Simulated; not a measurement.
**How the band gap of chalcopyrite CdSnP₂ moves with the method**

The reference, 1.17 eV (measured, temperature not stated, not corrected to a static lattice, direct or pseudo-direct at Γ; as tabulated in Ghosh et al. (2024), arXiv:2401.16805), is not set against levels without spin–orbit coupling, which matters for this solid.

| level (code) | value (eV) | cell (Å³/atom) |
|---|---|---|
| PBE | 0.25 | 26.19 |
| PBE-D3(BJ) | 0.42 | 25.22 |
| r²SCAN-D4 | ___ | 25.24 |

### Question
What belongs in the gaps?

### Answer

- r²SCAN-D4, value (eV): 0.84

Computed values are for a static lattice. Levels without +SOC have no spin–orbit coupling; where heavier elements are present it shifts gaps, mostly down, and can invert bands.  PBE, PBE-D3(BJ), r²SCAN-D4: the relaxation could not lower the start's symmetry, so the cell can be a saddle point above a distorted one. Each level is taken at its own relaxed cell. Cutoffs differ between the levels. The program's density-functional and Hartree–Fock values are scalar-relativistic unless marked +SOC, with PAW data made under PBE.
